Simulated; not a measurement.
# AlP+ (quartet): correlated methods under varied settings at distance Al1–P2 = 8.265 Å

Aim: run AlP+ (quartet) at one geometry under a spread of methods and options, and see what each costs and gives.

The runs use an electronic-structure code, Gaussian basis; the settings change from run to run.

25 further runs of the same task are left out: 6 for a known fault of the program, 12 that didn't finish, 7 set aside as unsound or not needed. Runs told in other sessions of the task aren't counted.

### 1 The system

The geometry derives from a PBE0/def2-TZVP stationary point (not a proven minimum). One bond is set to the value named and the two fragments are kept rigid.

2 atoms, charge 1, spin multiplicity 4.

Atoms are counted from 1 here; the program's logs count them from 0.

No contacts short enough for the rule that draws bonds.

### 2 CISD/def2-TZVP

Contents of in.yaml:

```yaml
crystal:
  periodic: [false, false, false]
  atoms:
    - {symbol: Al, position_ang: [0.000000, 0.000000, 0.000000]}
    - {symbol: P, position_ang: [0.000000, 0.000000, 8.265000]}
basis:
  gaussian: {orbitals: def2-TZVP}
total_charge: 1
magnetization: {spin_polarized: false, initial_magnetization: 3}
correlation: {active_space: {ras: {orbitals: [2, 3, 59], electrons: 7, max_holes: 2, max_particles: 2}, fixed_orbitals: true}}
output: {forces: true}
```

Launch:

```bash
> dft run in.yaml --threads 1 --pin off --events-out ev --progress --plain --max-ram 2393MiB
```

Output:

```text
Functional definition: HF
  name "HF"
  cite "Fock, Z. Phys. 61, 126 (1930) doi:10.1007/BF01340294"
  parent pbe
  exchange = exact_x
  correlation = 0
434 factors; integrals over basis functions are off by at most 2.2e-4 eV
mean field evaluation 1: about -15847.1110 eV, gradient 7.2e0 eV
mean field evaluation 2: about -15847.1287 eV, gradient 7.1e0 eV
mean field evaluation 4: about -15847.3187 eV, gradient 6.3e-1 eV
mean field evaluation 8: about -15847.3234 eV, gradient 2.9e-1 eV
mean field evaluation 16: about -15847.3268 eV, gradient 2.3e-6 eV
mean field -15847.32675650 eV, -582.3785165976 hartree, gradient 4.1e-6 eV, S^2 3.750000; 0 other end points of the search recorded, 0 dependent functions left out
reference -15847.32675650 eV, -582.3785165976 hartree; 15, 12 occupied and 59, 62 virtual orbitals, 434 factors
state -15850.94394869 eV, -582.5114459588 hartree
the calculation of the forces begins
Total energy: -15850.94394869 eV, -582.5114459588 hartree
Atom 0 at     0.000000     0.000000     0.000000 Å, force    -0.000000    -0.000000     0.002106 eV/Å
Atom 1 at     0.000000     0.000000     8.265000 Å, force    -0.000000     0.000000    -0.002106 eV/Å
Dipole moment:    -0.000000     0.000000    -4.390379 e Å
```

It took 16 s on 1 thread of AMD EPYC 9R45, shared host; peak memory 0.66 GiB.

From the report: 50,321 determinants.

### 3 BCCD(T) on UHF/cc-pVDZ

Contents of in.yaml:

```yaml
crystal:
  periodic: [false, false, false]
  atoms:
    - {symbol: Al, position_ang: [0.000000, 0.000000, 0.000000]}
    - {symbol: P, position_ang: [0.000000, 0.000000, 8.265000]}
basis:
  gaussian: {orbitals: cc-pVDZ}
total_charge: 1
magnetization: {spin_polarized: true, initial_magnetization: 3}
correlation: {method: bccd_t, electrons: all}
scf: {lower_state_search: off}
output: {forces: true}
```

Launched as before.

Output (excerpt; [...] marks lines left out):

```text
Functional definition: HF
  name "HF"
  cite "Fock, Z. Phys. 61, 126 (1930) doi:10.1007/BF01340294"
  parent pbe
[...]
374 factors; integrals over basis functions are off by at most 9.8e-5 eV
[...]
mean field -15847.29883139 eV, -582.3774903685 hartree, gradient 1.7e-6 eV, S^2 3.750065; 0 other end points of the search recorded, 0 dependent functions left out
reference -15847.29883139 eV, -582.3774903685 hartree; 15, 12 occupied and 21, 24 virtual orbitals, 374 factors
second order -2.69039709 eV of doubles, -0.00000000 eV of singles
cycle   1  -3.26998028 eV  change   -5.8e-1 eV  update   7.0e-2
[...]
cycle  10  -3.52038628 eV  change   -9.7e-7 eV  update   7.0e-7
perturbative correction -0.03630658 eV, -0.0013342420 hartree
[...]
Total energy: -15850.85552424 eV, -582.5081964200 hartree
Atom 0 at     0.000000     0.000000     0.000000 Å, force     0.000000    -0.000000     0.001527 eV/Å
Atom 1 at     0.000000     0.000000     8.265000 Å, force     0.000000     0.000000    -0.001527 eV/Å
Dipole moment:    -0.000000    -0.000000    -4.400773 e Å
Checks for a lower state left out: starts, cluster_reference, orbital_swaps, neighbouring_geometries, increment
```

Wall time 4.1 s (1 thread of AMD EPYC 9R45, shared host).

From the report: ⟨S²⟩ of the determinant 3.750 (pure quartet: 3.75); correlation -3.5567 eV; largest double amplitude 0.11.

### 4 CCSDT(Q)/B on ROHF/STO-3G

Contents of in.yaml:

```yaml
crystal:
  periodic: [false, false, false]
  atoms:
    - {symbol: Al, position_ang: [0.000000, 0.000000, 0.000000]}
    - {symbol: P, position_ang: [0.000000, 0.000000, 8.265000]}
basis:
  gaussian: {orbitals: STO-3G}
total_charge: 1
magnetization: {spin_polarized: false, initial_magnetization: 3}
correlation: {method: ccsdt_q_b, electrons: outside_noble_gas}
scf: {omitted_lower_state_checks: [cluster_reference]}
output: {forces: true}
```

Launched as before.

Output (excerpt; [...] marks lines left out):

```text
Functional definition: HF
  name "HF"
  cite "Fock, Z. Phys. 61, 126 (1930) doi:10.1007/BF01340294"
  parent pbe
[...]
252 factors; integrals over basis functions are off by at most 1.7e-8 eV
[...]
mean field -15666.92508705 eV, -575.7488775258 hartree, gradient 3.0e-6 eV, S^2 3.750000; 0 other end points of the search recorded, 0 dependent functions left out
10 core orbitals not correlated: weight in the atoms' cores, before any rotation towards them, 1.000 or more for the frozen orbitals, at most 0.000 for the correlated occupied ones
reference -15666.92508705 eV, -575.7488775258 hartree; 5, 2 occupied and 3, 6 virtual orbitals, 252 factors
second order -0.60165273 eV of doubles, -0.00000000 eV of singles
cycle   1  -0.86668985 eV  change   -2.7e-1 eV  update   5.9e-2
[...]
cycle   2  -1.05060421 eV  change   -1.8e-7 eV  update   2.4e-8
perturbative correction 0.00000000 eV, 0.0000000000 hartree
[...]
Total energy: -15667.97569126 eV, -575.7874865183 hartree
Atom 0 at     0.000000     0.000000     0.000000 Å, force    -0.000000    -0.000000     0.000753 eV/Å
Atom 1 at     0.000000     0.000000     8.265000 Å, force     0.000000     0.000000    -0.000753 eV/Å
Dipole moment:     0.000000     0.000000    -4.413358 e Å
Checks for a lower state left out: cluster_reference
```

Run time: 3.3 s. Hardware: 1 thread of AMD EPYC 9R45, shared host.

From the report: correlation -1.0506 eV; T1 0.000; largest double amplitude 0.13.

### 5 HF (UHF)/6-31G

Contents of in.yaml:

```yaml
crystal:
  periodic: [false, false, false]
  atoms:
    - {symbol: Al, position_ang: [0.000000, 0.000000, 0.000000]}
    - {symbol: P, position_ang: [0.000000, 0.000000, 8.265000]}
basis:
  gaussian: {orbitals: 6-31G}
total_charge: 1
magnetization: {spin_polarized: true, initial_magnetization: 3}
hamiltonian: {xc: hf, pseudopotentials: {relativity: none}}
output: {forces: true, orbitals: {seedname: orbitals}}
```

The command is unchanged.

Output (excerpt; [...] marks lines left out):

```text
Functional definition: HF
  name "HF"
  cite "Fock, Z. Phys. 61, 126 (1930) doi:10.1007/BF01340294"
  parent pbe
[...]
278 factors; integrals over basis functions are off by at most 1.8e-4 eV
[...]
mean field -15846.31053763 eV, -582.3411712428 hartree, gradient 2.5e-5 eV, S^2 3.750198; 0 other end points of the search recorded, 0 dependent functions left out
[...]
reference -15846.31053763 eV, -582.3411712428 hartree; 15, 12 occupied and 11, 14 virtual orbitals, 278 factors
Total energy: -15846.31053763 eV, -582.3411712428 hartree
Atom 0 at     0.000000     0.000000     0.000000 Å, force     0.000000     0.000000     0.001551 eV/Å
Atom 1 at     0.000000     0.000000     8.265000 Å, force    -0.000000    -0.000000    -0.001551 eV/Å
Dipole moment:     0.000000    -0.000000    -4.398000 e Å
```

Run time: 0.18 s. Hardware: 1 thread of AMD EPYC 9R45, shared host.

From the report: ⟨S²⟩ of the determinant 3.750 (pure quartet: 3.75).

### 6 CCSD(T) on ROHF/cc-pVDZ

Contents of in.yaml:

```yaml
crystal:
  periodic: [false, false, false]
  atoms:
    - {symbol: Al, position_ang: [0.000000, 0.000000, 0.000000]}
    - {symbol: P, position_ang: [0.000000, 0.000000, 8.265000]}
basis:
  gaussian: {orbitals: cc-pVDZ}
total_charge: 1
magnetization: {spin_polarized: false, initial_magnetization: 3}
correlation: {method: ccsd_t, electrons: valence}
scf: {lower_state_search: off}
```

Launched as before.

Output (excerpt; [...] marks lines left out):

```text
Functional definition: HF
  name "HF"
  cite "Fock, Z. Phys. 61, 126 (1930) doi:10.1007/BF01340294"
  parent pbe
[...]
374 factors; integrals over basis functions are off by at most 9.8e-5 eV
[...]
mean field -15847.29790047 eV, -582.3774561580 hartree, gradient 8.6e-6 eV, S^2 3.750000; 0 other end points of the search recorded, 0 dependent functions left out
10 core orbitals not correlated: weight in the atoms' cores, before any rotation towards them, 1.000 or more for the frozen orbitals, at most 0.000 for the correlated occupied ones
reference -15847.29790047 eV, -582.3774561580 hartree; 5, 2 occupied and 21, 24 virtual orbitals, 374 factors
second order -2.40819123 eV of doubles, -0.00040840 eV of singles
cycle   1  -3.00289491 eV  change   -5.9e-1 eV  update   7.1e-2
[...]
cycle  10  -3.25990500 eV  change   -1.8e-6 eV  update   3.3e-7
perturbative correction -0.02756427 eV, -0.0010129683 hartree
Total energy: -15850.58536974 eV, -582.4982684255 hartree
Checks for a lower state left out: stability, starts, cluster_reference, orbital_swaps, neighbouring_geometries, increment
```

It took 0.27 s on 1 thread of AMD EPYC 9R45, shared host.

From the report: correlation -3.2875 eV; T1 0.005; largest double amplitude 0.11.

### 7 CCSD on ROHF/cc-pVDZ

in.yaml: that of step 6 with these lines changed.

```diff
@@ -9,3 +9,4 @@
 magnetization: {spin_polarized: false, initial_magnetization: 3}
-correlation: {method: ccsd_t, electrons: valence}
-scf: {lower_state_search: off}
+correlation: {method: ccsd, electrons: valence}
+accuracy: high
+output: {forces: true}
```

The command is unchanged.

Output (excerpt; [...] marks lines left out):

```text
Functional definition: HF
  name "HF"
  cite "Fock, Z. Phys. 61, 126 (1930) doi:10.1007/BF01340294"
  parent pbe
[...]
597 factors; integrals over basis functions are off by at most 3.3e-9 eV
[...]
mean field -15847.29790482 eV, -582.3774563179 hartree, gradient 4.2e-8 eV, S^2 3.750000; 0 other end points of the search recorded, 0 dependent functions left out
[...]
10 core orbitals not correlated: weight in the atoms' cores, before any rotation towards them, 1.000 or more for the frozen orbitals, at most 0.000 for the correlated occupied ones
reference -15847.29790482 eV, -582.3774563179 hartree; 5, 2 occupied and 21, 24 virtual orbitals, 597 factors
second order -2.40821394 eV of doubles, -0.00040848 eV of singles
cycle   1  -3.00291405 eV  change   -5.9e-1 eV  update   7.1e-2
[...]
cycle  17  -3.25991664 eV  change  -2.1e-10 eV  update  6.3e-10
[...]
Total energy: -15850.55782146 eV, -582.4972560446 hartree
Atom 0 at     0.000000     0.000000     0.000000 Å, force    -0.000000    -0.000000     0.001510 eV/Å
Atom 1 at     0.000000     0.000000     8.265000 Å, force     0.000000     0.000000    -0.001510 eV/Å
Dipole moment:     0.000000     0.000000    -4.400785 e Å
```

Wall time 0.84 s (1 thread of AMD EPYC 9R45, shared host).

From the report: correlation -3.2599 eV; T1 0.005; largest double amplitude 0.11.

### 8 CCSD on ROHF/cc-pVDZ

in.yaml: that of step 7 with these lines changed.

```diff
@@ -9,4 +9,2 @@
 magnetization: {spin_polarized: false, initial_magnetization: 3}
-correlation: {method: ccsd, electrons: valence}
-accuracy: high
-output: {forces: true}
+correlation: {method: ccsd, electrons: outside_noble_gas}
```

Same command.

Output (excerpt; [...] marks lines left out):

```text
Functional definition: HF
  name "HF"
  cite "Fock, Z. Phys. 61, 126 (1930) doi:10.1007/BF01340294"
  parent pbe
[...]
374 factors; integrals over basis functions are off by at most 9.8e-5 eV
[...]
mean field -15847.29790047 eV, -582.3774561580 hartree, gradient 8.6e-6 eV, S^2 3.750000; 0 other end points of the search recorded, 0 dependent functions left out
[...]
10 core orbitals not correlated: weight in the atoms' cores, before any rotation towards them, 1.000 or more for the frozen orbitals, at most 0.000 for the correlated occupied ones
reference -15847.29790047 eV, -582.3774561580 hartree; 5, 2 occupied and 21, 24 virtual orbitals, 374 factors
second order -2.40819123 eV of doubles, -0.00040840 eV of singles
cycle   1  -3.00289491 eV  change   -5.9e-1 eV  update   7.1e-2
[...]
cycle  10  -3.25990500 eV  change   -1.8e-6 eV  update   3.3e-7
Total energy: -15850.55780547 eV, -582.4972554572 hartree
```

Run time: 0.3 s. Hardware: 1 thread of AMD EPYC 9R45, shared host.

From the report: correlation -3.2599 eV; T1 0.005; largest double amplitude 0.11.

### 9 CCSDT(Q)/B on UHF/cc-pVDZ

Contents of in.yaml:

```yaml
crystal:
  periodic: [false, false, false]
  atoms:
    - {symbol: Al, position_ang: [0.000000, 0.000000, 0.000000]}
    - {symbol: P, position_ang: [0.000000, 0.000000, 8.265000]}
basis:
  gaussian: {orbitals: cc-pVDZ}
total_charge: 1
magnetization: {spin_polarized: true, initial_magnetization: 3}
correlation: {method: ccsdt_q_b, electrons: outside_noble_gas}
scf: {omitted_lower_state_checks: [cluster_reference]}
```

The command is unchanged.

Output (excerpt; [...] marks lines left out):

```text
Functional definition: HF
  name "HF"
  cite "Fock, Z. Phys. 61, 126 (1930) doi:10.1007/BF01340294"
  parent pbe
[...]
602 factors; integrals over basis functions are off by at most 2.6e-8 eV
[...]
mean field -15847.29883585 eV, -582.3774905324 hartree, gradient 1.8e-6 eV, S^2 3.750065; 4 other end points of the search recorded, 0 dependent functions left out
10 core orbitals not correlated: weight in the atoms' cores, before any rotation towards them, 1.000 or more for the frozen orbitals, at most 0.000 for the correlated occupied ones
reference -15847.29883585 eV, -582.3774905324 hartree; 5, 2 occupied and 21, 24 virtual orbitals, 602 factors
second order -2.40893694 eV of doubles, -0.00000000 eV of singles
cycle   1  -3.00247417 eV  change   -5.9e-1 eV  update   7.2e-2
[...]
cycle  11  -3.29413090 eV  change    4.2e-7 eV  update   1.6e-7
perturbative correction -0.00207494 eV, -0.0000762526 hartree
Total energy: -15850.59504168 eV, -582.4986238627 hartree
Checks for a lower state left out: cluster_reference
```

It took 1.9 s on 1 thread of AMD EPYC 9R45, shared host.

From the report: ⟨S²⟩ of the determinant 3.750 (pure quartet: 3.75); correlation -3.2962 eV; T1 0.005; largest double amplitude 0.11.

### 10 BCCD(T) on ROHF/cc-pVDZ

Contents of in.yaml:

```yaml
crystal:
  periodic: [false, false, false]
  atoms:
    - {symbol: Al, position_ang: [0.000000, 0.000000, 0.000000]}
    - {symbol: P, position_ang: [0.000000, 0.000000, 8.265000]}
basis:
  gaussian: {orbitals: cc-pVDZ}
total_charge: 1
magnetization: {spin_polarized: false, initial_magnetization: 3}
correlation: {method: bccd_t, electrons: valence}
```

Same command.

Output (excerpt; [...] marks lines left out):

```text
Functional definition: HF
  name "HF"
  cite "Fock, Z. Phys. 61, 126 (1930) doi:10.1007/BF01340294"
  parent pbe
[...]
374 factors; integrals over basis functions are off by at most 9.8e-5 eV
[...]
mean field -15847.29790047 eV, -582.3774561580 hartree, gradient 8.6e-6 eV, S^2 3.750000; 0 other end points of the search recorded, 0 dependent functions left out
[...]
10 core orbitals not correlated: weight in the atoms' cores, before any rotation towards them, 1.000 or more for the frozen orbitals, at most 0.000 for the correlated occupied ones
reference -15847.29790047 eV, -582.3774561580 hartree; 5, 2 occupied and 21, 24 virtual orbitals, 374 factors
second order -2.40819123 eV of doubles, -0.00040840 eV of singles
cycle   1  -3.00406918 eV  change   -6.0e-1 eV  update   7.1e-2
[...]
cycle  10  -3.25961452 eV  change   -2.8e-6 eV  update   4.0e-7
perturbative correction -0.02775533 eV, -0.0010199896 hartree
Total energy: -15850.58527032 eV, -582.4982647716 hartree
```

Run time: 0.39 s. Hardware: 1 thread of AMD EPYC 9R45, shared host.

From the report: correlation -3.2874 eV; largest double amplitude 0.11.

### 11 The runs in one table

Where basis and cores are those of an earlier FCI/cc-pVDZ run (-15850.5953 eV), and the records show the same count of frozen orbitals and kind of state, the miss against it is given; a blank cell means that this couldn't be shown.

```tsv
level	correlated	functions	energy (eV)	from FCI (meV)	time
CISD/def2-TZVP	outside noble gas	74	-15850.9439		16 s
BCCD(T) on UHF/cc-pVDZ	all	36	-15850.8555		4.1 s
CCSDT(Q)/B on ROHF/STO-3G	outside noble gas	18	-15667.9757		3.3 s
HF (UHF)/6-31G		26	-15846.3105		0.18 s
CCSD(T) on ROHF/cc-pVDZ	valence	36	-15850.5854	9.9	0.27 s
CCSD on ROHF/cc-pVDZ	valence	36	-15850.5578	37.5	0.84 s
CCSD on ROHF/cc-pVDZ	outside noble gas	36	-15850.5578	37.5	0.3 s
CCSDT(Q)/B on UHF/cc-pVDZ	outside noble gas	36	-15850.5950	0.2	1.9 s
BCCD(T) on ROHF/cc-pVDZ	valence	36	-15850.5853	10.0	0.39 s
```

### 12 Outcome

```
quantity                   value
    runs                       9
quickest  HF (UHF)/6-31G, 0.18 s
 slowest    CISD/def2-TZVP, 16 s
```

What this shows: Total energies in different bases, with other cores or another treatment of relativity can't be set against each other. CISD/def2-TZVP took 86 times as long as HF (UHF)/6-31G; the jobs differ in more than the method. Among the correlated runs with a miss given, it spans +0 to +37 meV.
